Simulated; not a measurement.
In DFT-PBE with PAW potentials, BaSnO3 in the cubic perovskite structure (Pm-3m) relaxes to a = 4.176 Å. Ba has 12 nearest neighbours from 2.95 Å (cuboctahedral); Sn has 6 nearest neighbours from 2.09 Å (octahedral). Against the elements it lies at -208 kJ/mol of atoms, with no fitted shifts.

The Kohn–Sham gap is 0.48 eV (indirect). The valence maximum lies at R and the conduction minimum at Γ. HSE06 on the same cell gives 2.08 eV. Gap from PBE with spin–orbit coupling: 0.48 eV. The electron mass is 0.13 mₑ (isotropic).

An equation-of-state fit gives a bulk modulus of 134 GPa. The relaxed-ion elastic constants in GPa are C11 = 250, C12 = 76.2, C44 = 89.6. The elastic constants imply a Debye temperature near 483 K. Perturbation theory gives ε∞ = 5.21. Letting the ions move raises it to ε0 = 24.7. Born charges are Ba +2.76, Sn +4.50, O -2.42 e. The phonon dispersion is unstable, down to 54i cm⁻¹. Without the LO–TO term the highest mode at Γ lies at 568 cm⁻¹. Bader charges are Ba +1.55, Sn +2.43, O -1.33 e.

Measured, for comparison: gap (eV) 2.95 [indirect, from the absorption edge of a single crystal; temperature not stated; as given in Hyung Joon Kim, Useong Kim, Tai Hoon Kim et al., Physical Review B (2012), arXiv:1207.0764] against 0.48 (0.48 with spin–orbit coupling); HSE06 2.08; a (Å) 4.116 [temperature not stated; as given in Woong-Jhae Lee, Hyung Joon Kim, Jeonghun Kang et al., Annual Review of Materials Research (2017), arXiv:1707.09778] against 4.176; ε∞ 3.30 [temperature not stated; as given in Jiangang He, Cesare Franchini, Journal of Physics Condensed Matter (2017), arXiv:1706.08159] against 5.21. The calculation is for a static lattice.

The cell was relaxed with PBE under the symmetry of its start. The references are the lowest solids computed at this level, not always the standard phases (solids in place of the gases). Scalar-relativistic: spin–orbit coupling is off unless named, which matters more the heavier the elements.

Potentials: the later of the program's two PAW sets.
